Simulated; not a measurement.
# SiH₂O (triplet): wB97M-V, B2PLYP, RPA-PBE over vertical spin and charge gaps and displaced geometries, cc-pVDZ

Aim: run SiH₂O (triplet) with these functionals over vertical spin and charge gaps and displaced geometries, and hold them against the top wave-function level at the same points.

Method: cc-pVDZ, all electrons in the functionals, frozen cores in the correlation of double hybrids and RPA; program: unnamed code, Gaussian basis.

Plan: wB97M-V, B2PLYP, RPA-PBE, at charge 0, triplet; charge 0, singlet; charge 0, quintet; charge 1, doublet; charge 1, quartet; displaced geometry v1; displaced geometry v2.

38 further runs of the same task are left out: 14 for a known fault of the program, 11 that didn't finish, 13 set aside as unsound or not needed.

## 1. The geometry

The geometry is a PBE0/def2-TZVP stationary point (not a proven minimum).

4 atoms, charge 0, spin multiplicity 3.

Atoms are counted from 1 here; the program's logs count them from 0.

Bond lengths: Si1–O2 1.654 Å, Si1–H3 1.497 Å, O2–H4 0.960 Å. Angles: O2–Si1–H3 116.3°, Si1–O2–H4 116.5°.

No dispersion term is added; wB97M-V holds VV10 nonlocal correlation.

The geometry shown and the zero of energy belong to the point charge 0, triplet. The yardstick, UCCSDT(Q), and other wave-function levels (R restricted, U unrestricted, valence and pair active spaces) come from earlier runs.

## 2. wB97M-V, charge 0, triplet

in.yaml

```yaml
crystal:
  periodic: [false, false, false]
  atoms:
    - {symbol: Si, position_ang: [0.025157, -0.096377, 0.597723]}
    - {symbol: O, position_ang: [-0.094714, 0.094069, -1.040960]}
    - {symbol: H, position_ang: [0.079727, 1.161161, 1.408550]}
    - {symbol: H, position_ang: [0.722716, 0.031127, -1.540129]}
basis:
  gaussian: {orbitals: cc-pVDZ}
magnetization: {spin_polarized: true, initial_magnetization: 2}
hamiltonian: {xc: {name: wB97M-V}}
output: {forces: true, orbitals: {seedname: orbitals}}
```

Started as:

```
> dft run in.yaml --threads 1 --pin off --events-out ev --progress --plain --max-ram 2393MiB
```

Output, shortened:

```text
Functional definition: wB97M-V
  name "wB97M-V"
  cite "Mardirossian & Head-Gordon, J. Chem. Phys. 144, 214110 (2016) doi:10.1063/1.4952647"
  cite "Becke, J. Chem. Phys. 107, 8554 (1997) doi:10.1063/1.475007"
  cite "Vydrov & Van Voorhis, J. Chem. Phys. 133, 244103 (2010) doi:10.1063/1.3521275"
  # Of w^i u^j: cxij and so on, Table III.
[...]
  gx(w, u) = 1 - cx + cx01*u + cx10*w
  gss(w, u) = css00 + css04*u^4 + css10*w + css20*w^2 + css43*w^4*u^3
  gos(w, u) = cos00 + cos10*w + (cos20 + cos21*u)*w^2 + (cos60 + cos61*u)*w^6
[...]
      + integral(e_c_pw_mod_opposite_spin*gos(b97_w_opposite, b97_u_opposite)) + vv10(b, c)
399 factors; integrals over basis functions are off by at most 1.3e-3 eV
128 factors; integrals over basis functions are off by at most 1.1e-5 eV
[...]
mean field -9953.49480612 eV, -365.7841874039 hartree, gradient 6.2e-5 eV, S^2 2.001916; 0 other end points of the search recorded, 0 dependent functions left out
[...]
reference -9953.49483590 eV, -365.7841884984 hartree; 13, 11 occupied and 29, 31 virtual orbitals, 399 factors
Total energy: -9953.49483590 eV, -365.7841884984 hartree
Atom 0 at     0.025157    -0.096377     0.597723 Å, force     0.103018    -0.325805     1.150393 eV/Å
Atom 1 at    -0.094714     0.094069    -1.040960 Å, force    -0.417990     0.186143    -1.091250 eV/Å
Atom 2 at     0.079727     1.161161     1.408550 Å, force     0.005633     0.168251     0.095465 eV/Å
Atom 3 at     0.722716     0.031127    -1.540129 Å, force     0.309339    -0.028589    -0.154608 eV/Å
Dipole moment:     0.279022    -0.037327    -0.074593 e Å
```

Wall time 6.5 s (1 thread of Arm Neoverse V1, shared host).

From the report: ⟨S²⟩ of the determinant 2.002 (pure triplet: 2.00).

## 3. wB97M-V, charge 0, singlet

Changes to in.yaml since step 2:

```diff
@@ -9,3 +9,3 @@
   gaussian: {orbitals: cc-pVDZ}
-magnetization: {spin_polarized: true, initial_magnetization: 2}
+magnetization: {spin_polarized: true, initial_magnetization: 0}
 hamiltonian: {xc: {name: wB97M-V}}
```

Same command.

Output, shortened:

```text
Functional definition: wB97M-V
  name "wB97M-V"
  cite "Mardirossian & Head-Gordon, J. Chem. Phys. 144, 214110 (2016) doi:10.1063/1.4952647"
  cite "Becke, J. Chem. Phys. 107, 8554 (1997) doi:10.1063/1.475007"
  cite "Vydrov & Van Voorhis, J. Chem. Phys. 133, 244103 (2010) doi:10.1063/1.3521275"
  # Of w^i u^j: cxij and so on, Table III.
[...]
  gx(w, u) = 1 - cx + cx01*u + cx10*w
  gss(w, u) = css00 + css04*u^4 + css10*w + css20*w^2 + css43*w^4*u^3
  gos(w, u) = cos00 + cos10*w + (cos20 + cos21*u)*w^2 + (cos60 + cos61*u)*w^6
[...]
      + integral(e_c_pw_mod_opposite_spin*gos(b97_w_opposite, b97_u_opposite)) + vv10(b, c)
399 factors; integrals over basis functions are off by at most 1.3e-3 eV
128 factors; integrals over basis functions are off by at most 1.1e-5 eV
[...]
mean field -9954.64680674 eV, -365.8265226458 hartree, gradient 3.8e-5 eV, S^2 0.000000; 1 other end points of the search recorded, 0 dependent functions left out
[...]
reference -9954.64683749 eV, -365.8265237760 hartree; 12, 12 occupied and 30, 30 virtual orbitals, 399 factors
Total energy: -9954.64683749 eV, -365.8265237760 hartree
Atom 0 at     0.025157    -0.096377     0.597723 Å, force    -0.003937    -2.628981     1.532624 eV/Å
Atom 1 at    -0.094714     0.094069    -1.040960 Å, force    -0.145323     1.176348    -0.683281 eV/Å
Atom 2 at     0.079727     1.161161     1.408550 Å, force    -0.064447     1.483283    -0.372580 eV/Å
Atom 3 at     0.722716     0.031127    -1.540129 Å, force     0.213707    -0.030650    -0.476763 eV/Å
Dipole moment:     0.281748     0.110081    -0.182177 e Å
```

Wall time 7.5 s (1 thread of Arm Neoverse V1, shared host).

From the report: ⟨S²⟩ of the determinant 0.000 (pure singlet: 0.00).

From charge 0, triplet: -26.6 kcal/mol.

## 4. wB97M-V, charge 0, quintet

Changes to in.yaml since step 3:

```diff
@@ -9,3 +9,3 @@
   gaussian: {orbitals: cc-pVDZ}
-magnetization: {spin_polarized: true, initial_magnetization: 0}
+magnetization: {spin_polarized: true, initial_magnetization: 4}
 hamiltonian: {xc: {name: wB97M-V}}
```

Launched as before.

Output, shortened:

```text
Functional definition: wB97M-V
  name "wB97M-V"
  cite "Mardirossian & Head-Gordon, J. Chem. Phys. 144, 214110 (2016) doi:10.1063/1.4952647"
  cite "Becke, J. Chem. Phys. 107, 8554 (1997) doi:10.1063/1.475007"
  cite "Vydrov & Van Voorhis, J. Chem. Phys. 133, 244103 (2010) doi:10.1063/1.3521275"
  # Of w^i u^j: cxij and so on, Table III.
[...]
  gx(w, u) = 1 - cx + cx01*u + cx10*w
  gss(w, u) = css00 + css04*u^4 + css10*w + css20*w^2 + css43*w^4*u^3
  gos(w, u) = cos00 + cos10*w + (cos20 + cos21*u)*w^2 + (cos60 + cos61*u)*w^6
[...]
      + integral(e_c_pw_mod_opposite_spin*gos(b97_w_opposite, b97_u_opposite)) + vv10(b, c)
399 factors; integrals over basis functions are off by at most 1.3e-3 eV
128 factors; integrals over basis functions are off by at most 1.1e-5 eV
[...]
mean field -9945.48558817 eV, -365.4898540728 hartree, gradient 4.0e-5 eV, S^2 6.003051; 2 other end points of the search recorded, 0 dependent functions left out
[...]
reference -9945.48561758 eV, -365.4898551538 hartree; 14, 10 occupied and 28, 32 virtual orbitals, 399 factors
Total energy: -9945.48561758 eV, -365.4898551538 hartree
Atom 0 at     0.025157    -0.096377     0.597723 Å, force     0.513318    -0.898439     7.547720 eV/Å
Atom 1 at    -0.094714     0.094069    -1.040960 Å, force    -4.887683     1.072574    -5.121484 eV/Å
Atom 2 at     0.079727     1.161161     1.408550 Å, force     0.057813     0.089780     0.145242 eV/Å
Atom 3 at     0.722716     0.031127    -1.540129 Å, force     4.316553    -0.263916    -2.571478 eV/Å
Dipole moment:     0.006873    -0.060900    -0.223112 e Å
```

Wall time 11 s (1 thread of Arm Neoverse V1, shared host).

From the report: ⟨S²⟩ of the determinant 6.003 (pure quintet: 6.00).

From charge 0, triplet: +184.7 kcal/mol.

## 5. wB97M-V, charge 1, doublet

Changes to in.yaml since step 4:

```diff
@@ -9,4 +9,5 @@
   gaussian: {orbitals: cc-pVDZ}
-magnetization: {spin_polarized: true, initial_magnetization: 4}
+total_charge: 1
+magnetization: {spin_polarized: true, initial_magnetization: 1}
 hamiltonian: {xc: {name: wB97M-V}}
-output: {forces: true, orbitals: {seedname: orbitals}}
+output: {orbitals: {seedname: orbitals}}
```

Launched as before.

Output, shortened:

```text
Functional definition: wB97M-V
  name "wB97M-V"
  cite "Mardirossian & Head-Gordon, J. Chem. Phys. 144, 214110 (2016) doi:10.1063/1.4952647"
  cite "Becke, J. Chem. Phys. 107, 8554 (1997) doi:10.1063/1.475007"
  cite "Vydrov & Van Voorhis, J. Chem. Phys. 133, 244103 (2010) doi:10.1063/1.3521275"
  # Of w^i u^j: cxij and so on, Table III.
[...]
  gx(w, u) = 1 - cx + cx01*u + cx10*w
  gss(w, u) = css00 + css04*u^4 + css10*w + css20*w^2 + css43*w^4*u^3
  gos(w, u) = cos00 + cos10*w + (cos20 + cos21*u)*w^2 + (cos60 + cos61*u)*w^6
[...]
      + integral(e_c_pw_mod_opposite_spin*gos(b97_w_opposite, b97_u_opposite)) + vv10(b, c)
398 factors; integrals over basis functions are off by at most 1.3e-3 eV
128 factors; integrals over basis functions are off by at most 1.1e-5 eV
[...]
mean field -9946.36593104 eV, -365.5222060768 hartree, gradient 4.3e-5 eV, S^2 0.753876; 0 other end points of the search recorded, 0 dependent functions left out
reference -9946.36596153 eV, -365.5222071974 hartree; 12, 11 occupied and 30, 31 virtual orbitals, 398 factors
Total energy: -9946.36596153 eV, -365.5222071974 hartree
```

Wall time 6 s (1 thread of Arm Neoverse V1, shared host).

From the report: ⟨S²⟩ of the determinant 0.754 (pure doublet: 0.75).

From charge 0, triplet: +164.4 kcal/mol.

## 6. wB97M-V, charge 1, quartet

Changes to in.yaml since step 5:

```diff
@@ -10,4 +10,4 @@
 total_charge: 1
-magnetization: {spin_polarized: true, initial_magnetization: 1}
+magnetization: {spin_polarized: true, initial_magnetization: 3}
 hamiltonian: {xc: {name: wB97M-V}}
-output: {orbitals: {seedname: orbitals}}
+output: {forces: true, orbitals: {seedname: orbitals}}
```

Launched as before.

Output, shortened:

```text
Functional definition: wB97M-V
  name "wB97M-V"
  cite "Mardirossian & Head-Gordon, J. Chem. Phys. 144, 214110 (2016) doi:10.1063/1.4952647"
  cite "Becke, J. Chem. Phys. 107, 8554 (1997) doi:10.1063/1.475007"
  cite "Vydrov & Van Voorhis, J. Chem. Phys. 133, 244103 (2010) doi:10.1063/1.3521275"
  # Of w^i u^j: cxij and so on, Table III.
[...]
  gx(w, u) = 1 - cx + cx01*u + cx10*w
  gss(w, u) = css00 + css04*u^4 + css10*w + css20*w^2 + css43*w^4*u^3
  gos(w, u) = cos00 + cos10*w + (cos20 + cos21*u)*w^2 + (cos60 + cos61*u)*w^6
[...]
      + integral(e_c_pw_mod_opposite_spin*gos(b97_w_opposite, b97_u_opposite)) + vv10(b, c)
398 factors; integrals over basis functions are off by at most 1.3e-3 eV
128 factors; integrals over basis functions are off by at most 1.1e-5 eV
[...]
mean field -9940.99523781 eV, -365.3248367410 hartree, gradient 3.3e-5 eV, S^2 3.755914; 2 other end points of the search recorded, 0 dependent functions left out
[...]
reference -9940.99526711 eV, -365.3248378175 hartree; 13, 10 occupied and 29, 32 virtual orbitals, 398 factors
Total energy: -9940.99526711 eV, -365.3248378175 hartree
Atom 0 at     0.025157    -0.096377     0.597723 Å, force     0.158725    -2.176407     6.136250 eV/Å
Atom 1 at    -0.094714     0.094069    -1.040960 Å, force    -1.670123     1.257264    -4.538936 eV/Å
Atom 2 at     0.079727     1.161161     1.408550 Å, force     0.037965     0.890990    -0.291957 eV/Å
Atom 3 at     0.722716     0.031127    -1.540129 Å, force     1.473432     0.028154    -1.305357 eV/Å
Dipole moment:     0.280139     0.009891    -0.253930 e Å
```

Run time: 9.5 s. Hardware: 1 thread of Arm Neoverse V1, shared host.

From the report: ⟨S²⟩ of the determinant 3.756 (pure quartet: 3.75).

From charge 0, triplet: +288.2 kcal/mol.

## 7. wB97M-V, displaced geometry v1

in.yaml

```yaml
crystal:
  periodic: [false, false, false]
  atoms:
    - {symbol: Si, position_ang: [0.025632, -0.091289, 0.603293]}
    - {symbol: O, position_ang: [-0.095072, 0.083014, -1.046543]}
    - {symbol: H, position_ang: [0.127333, 1.209416, 1.360354]}
    - {symbol: H, position_ang: [0.667545, 0.016568, -1.558522]}
basis:
  gaussian: {orbitals: cc-pVDZ}
magnetization: {spin_polarized: true, initial_magnetization: 2}
hamiltonian: {xc: {name: wB97M-V}}
output: {orbitals: {seedname: orbitals}}
```

Same command.

Output, shortened:

```text
Functional definition: wB97M-V
  name "wB97M-V"
  cite "Mardirossian & Head-Gordon, J. Chem. Phys. 144, 214110 (2016) doi:10.1063/1.4952647"
  cite "Becke, J. Chem. Phys. 107, 8554 (1997) doi:10.1063/1.475007"
  cite "Vydrov & Van Voorhis, J. Chem. Phys. 133, 244103 (2010) doi:10.1063/1.3521275"
  # Of w^i u^j: cxij and so on, Table III.
[...]
  gx(w, u) = 1 - cx + cx01*u + cx10*w
  gss(w, u) = css00 + css04*u^4 + css10*w + css20*w^2 + css43*w^4*u^3
  gos(w, u) = cos00 + cos10*w + (cos20 + cos21*u)*w^2 + (cos60 + cos61*u)*w^6
[...]
      + integral(e_c_pw_mod_opposite_spin*gos(b97_w_opposite, b97_u_opposite)) + vv10(b, c)
400 factors; integrals over basis functions are off by at most 1.2e-3 eV
128 factors; integrals over basis functions are off by at most 1.1e-5 eV
[...]
mean field -9953.44397312 eV, -365.7823193255 hartree, gradient 5.5e-5 eV, S^2 2.002020; 0 other end points of the search recorded, 0 dependent functions left out
reference -9953.44400282 eV, -365.7823204169 hartree; 13, 11 occupied and 29, 31 virtual orbitals, 400 factors
Total energy: -9953.44400282 eV, -365.7823204169 hartree
```

It took 6 s on 1 thread of Arm Neoverse V1, shared host.

From the report: ⟨S²⟩ of the determinant 2.002 (pure triplet: 2.00).

From charge 0, triplet: +1.2 kcal/mol.

## 8. wB97M-V, displaced geometry v2

in.yaml

```yaml
crystal:
  periodic: [false, false, false]
  atoms:
    - {symbol: Si, position_ang: [0.084419, -0.097023, 0.593152]}
    - {symbol: O, position_ang: [-0.200326, 0.101797, -1.033937]}
    - {symbol: H, position_ang: [0.050735, 1.136465, 1.407393]}
    - {symbol: H, position_ang: [0.776833, -0.048839, -1.523072]}
basis:
  gaussian: {orbitals: cc-pVDZ}
magnetization: {spin_polarized: true, initial_magnetization: 2}
hamiltonian: {xc: {name: wB97M-V}}
output: {forces: true, orbitals: {seedname: orbitals}}
```

Launched as before.

Output, shortened:

```text
Functional definition: wB97M-V
  name "wB97M-V"
  cite "Mardirossian & Head-Gordon, J. Chem. Phys. 144, 214110 (2016) doi:10.1063/1.4952647"
  cite "Becke, J. Chem. Phys. 107, 8554 (1997) doi:10.1063/1.475007"
  cite "Vydrov & Van Voorhis, J. Chem. Phys. 133, 244103 (2010) doi:10.1063/1.3521275"
  # Of w^i u^j: cxij and so on, Table III.
[...]
  gx(w, u) = 1 - cx + cx01*u + cx10*w
  gss(w, u) = css00 + css04*u^4 + css10*w + css20*w^2 + css43*w^4*u^3
  gos(w, u) = cos00 + cos10*w + (cos20 + cos21*u)*w^2 + (cos60 + cos61*u)*w^6
[...]
      + integral(e_c_pw_mod_opposite_spin*gos(b97_w_opposite, b97_u_opposite)) + vv10(b, c)
399 factors; integrals over basis functions are off by at most 1.6e-3 eV
128 factors; integrals over basis functions are off by at most 1.0e-5 eV
[...]
mean field -9953.12346464 eV, -365.7705408560 hartree, gradient 5.3e-5 eV, S^2 2.001984; 0 other end points of the search recorded, 0 dependent functions left out
[...]
reference -9953.12349451 eV, -365.7705419537 hartree; 13, 11 occupied and 29, 31 virtual orbitals, 399 factors
Total energy: -9953.12349451 eV, -365.7705419537 hartree
Atom 0 at     0.084419    -0.097023     0.593152 Å, force    -0.012859    -0.538623     1.128639 eV/Å
Atom 1 at    -0.200326     0.101797    -1.033937 Å, force     3.919952    -0.585259    -3.057898 eV/Å
Atom 2 at     0.050735     1.136465     1.407393 Å, force     0.038428     0.424435     0.280671 eV/Å
Atom 3 at     0.776833    -0.048839    -1.523072 Å, force    -3.945521     0.699447     1.648588 eV/Å
Dipole moment:     0.324427    -0.058460    -0.072805 e Å
```

Wall time 7 s (1 thread of Arm Neoverse V1, shared host).

From the report: ⟨S²⟩ of the determinant 2.002 (pure triplet: 2.00).

From charge 0, triplet: +8.6 kcal/mol.

## 9. B2PLYP, charge 0, triplet

in.yaml

```yaml
crystal:
  periodic: [false, false, false]
  atoms:
    - {symbol: Si, position_ang: [0.025157, -0.096377, 0.597723]}
    - {symbol: O, position_ang: [-0.094714, 0.094069, -1.040960]}
    - {symbol: H, position_ang: [0.079727, 1.161161, 1.408550]}
    - {symbol: H, position_ang: [0.722716, 0.031127, -1.540129]}
basis:
  gaussian: {orbitals: cc-pVDZ}
magnetization: {spin_polarized: true, initial_magnetization: 2}
hamiltonian: {xc: {name: B2PLYP}}
correlation: {electrons: outside_noble_gas}
```

Launched as before.

Output, shortened:

```text
Functional definition: B2PLYP
  name "B2PLYP"
  cite "Grimme, J. Chem. Phys. 124, 034108 (2006) doi:10.1063/1.2148954"
  cite "Becke, Phys. Rev. A 38, 3098 (1988) doi:10.1103/PhysRevA.38.3098"
  cite "Lee, Yang & Parr, Phys. Rev. B 37, 785 (1988) doi:10.1103/PhysRevB.37.785"
[...]
399 factors; integrals over basis functions are off by at most 1.3e-3 eV
[...]
mean field -9947.39120805 eV, -365.5598843118 hartree, gradient 4.8e-6 eV, S^2 2.004211; 0 other end points of the search recorded, 0 dependent functions left out
6 core orbitals not correlated: weight in the atoms' cores, before any rotation towards them, 1.000 or more for the frozen orbitals, at most 0.000 for the correlated occupied ones
reference -9947.39132054 eV, -365.5598884460 hartree; 7, 5 occupied and 29, 31 virtual orbitals, 399 factors
second order -8.55882705 eV of doubles, -0.00000000 eV of singles
Total energy: -9949.70220385 eV, -365.6448118410 hartree
```

Wall time 1.4 s (1 thread of Arm Neoverse V1, shared host).

From the report: ⟨S²⟩ of the determinant 2.004 (pure triplet: 2.00).

## 10. B2PLYP, charge 0, singlet

Changes to in.yaml since step 9:

```diff
@@ -9,3 +9,3 @@
   gaussian: {orbitals: cc-pVDZ}
-magnetization: {spin_polarized: true, initial_magnetization: 2}
+magnetization: {spin_polarized: true, initial_magnetization: 0}
 hamiltonian: {xc: {name: B2PLYP}}
```

The command is unchanged.

Output, shortened:

```text
Functional definition: B2PLYP
  name "B2PLYP"
  cite "Grimme, J. Chem. Phys. 124, 034108 (2006) doi:10.1063/1.2148954"
  cite "Becke, Phys. Rev. A 38, 3098 (1988) doi:10.1103/PhysRevA.38.3098"
  cite "Lee, Yang & Parr, Phys. Rev. B 37, 785 (1988) doi:10.1103/PhysRevB.37.785"
[...]
399 factors; integrals over basis functions are off by at most 1.3e-3 eV
[...]
mean field -9948.17555438 eV, -365.5887085078 hartree, gradient 2.7e-6 eV, S^2 0.247645; 3 other end points of the search recorded, 0 dependent functions left out
6 core orbitals not correlated: weight in the atoms' cores, before any rotation towards them, 1.000 or more for the frozen orbitals, at most 0.000 for the correlated occupied ones
reference -9948.17566807 eV, -365.5887126859 hartree; 6, 6 occupied and 30, 30 virtual orbitals, 399 factors
second order -8.87966579 eV of doubles, -0.00000000 eV of singles
Total energy: -9950.57317783 eV, -365.6768195447 hartree
```

It took 3 s on 1 thread of Arm Neoverse V1, shared host.

From the report: ⟨S²⟩ of the determinant 0.248 (pure singlet: 0.00).

From charge 0, triplet: -20.1 kcal/mol.

## 11. B2PLYP, charge 0, quintet

Changes to in.yaml since step 10:

```diff
@@ -9,3 +9,3 @@
   gaussian: {orbitals: cc-pVDZ}
-magnetization: {spin_polarized: true, initial_magnetization: 0}
+magnetization: {spin_polarized: true, initial_magnetization: 4}
 hamiltonian: {xc: {name: B2PLYP}}
```

The command is unchanged.

Output, shortened:

```text
Functional definition: B2PLYP
  name "B2PLYP"
  cite "Grimme, J. Chem. Phys. 124, 034108 (2006) doi:10.1063/1.2148954"
  cite "Becke, Phys. Rev. A 38, 3098 (1988) doi:10.1103/PhysRevA.38.3098"
  cite "Lee, Yang & Parr, Phys. Rev. B 37, 785 (1988) doi:10.1103/PhysRevB.37.785"
[...]
399 factors; integrals over basis functions are off by at most 1.3e-3 eV
[...]
mean field -9939.80603535 eV, -365.2811343568 hartree, gradient 4.8e-6 eV, S^2 6.004398; 2 other end points of the search recorded, 0 dependent functions left out
6 core orbitals not correlated: weight in the atoms' cores, before any rotation towards them, 1.000 or more for the frozen orbitals, at most 0.000 for the correlated occupied ones
reference -9939.80615290 eV, -365.2811386765 hartree; 8, 4 occupied and 28, 32 virtual orbitals, 399 factors
second order -7.22879786 eV of doubles, -0.00000000 eV of singles
Total energy: -9941.75792832 eV, -365.3528651003 hartree
```

Wall time 2.2 s (1 thread of Arm Neoverse V1, shared host).

From the report: ⟨S²⟩ of the determinant 6.004 (pure quintet: 6.00).

From charge 0, triplet: +183.2 kcal/mol.

## 12. B2PLYP, charge 1, doublet

Changes to in.yaml since step 11:

```diff
@@ -9,3 +9,4 @@
   gaussian: {orbitals: cc-pVDZ}
-magnetization: {spin_polarized: true, initial_magnetization: 4}
+total_charge: 1
+magnetization: {spin_polarized: true, initial_magnetization: 1}
 hamiltonian: {xc: {name: B2PLYP}}
```

Launched as before.

Output, shortened:

```text
Functional definition: B2PLYP
  name "B2PLYP"
  cite "Grimme, J. Chem. Phys. 124, 034108 (2006) doi:10.1063/1.2148954"
  cite "Becke, Phys. Rev. A 38, 3098 (1988) doi:10.1103/PhysRevA.38.3098"
  cite "Lee, Yang & Parr, Phys. Rev. B 37, 785 (1988) doi:10.1103/PhysRevB.37.785"
[...]
398 factors; integrals over basis functions are off by at most 1.3e-3 eV
[...]
mean field -9940.17807444 eV, -365.2948065410 hartree, gradient 4.9e-6 eV, S^2 0.759124; 2 other end points of the search recorded, 0 dependent functions left out
6 core orbitals not correlated: weight in the atoms' cores, before any rotation towards them, 1.000 or more for the frozen orbitals, at most 0.000 for the correlated occupied ones
reference -9940.17818016 eV, -365.2948104262 hartree; 6, 5 occupied and 30, 31 virtual orbitals, 398 factors
second order -8.55623542 eV of doubles, -0.00000000 eV of singles
Total energy: -9942.48836373 eV, -365.3797081063 hartree
```

Run time: 2 s. Hardware: 1 thread of Arm Neoverse V1, shared host.

From the report: ⟨S²⟩ of the determinant 0.759 (pure doublet: 0.75).

From charge 0, triplet: +166.4 kcal/mol.

[end of part 1 of 2]
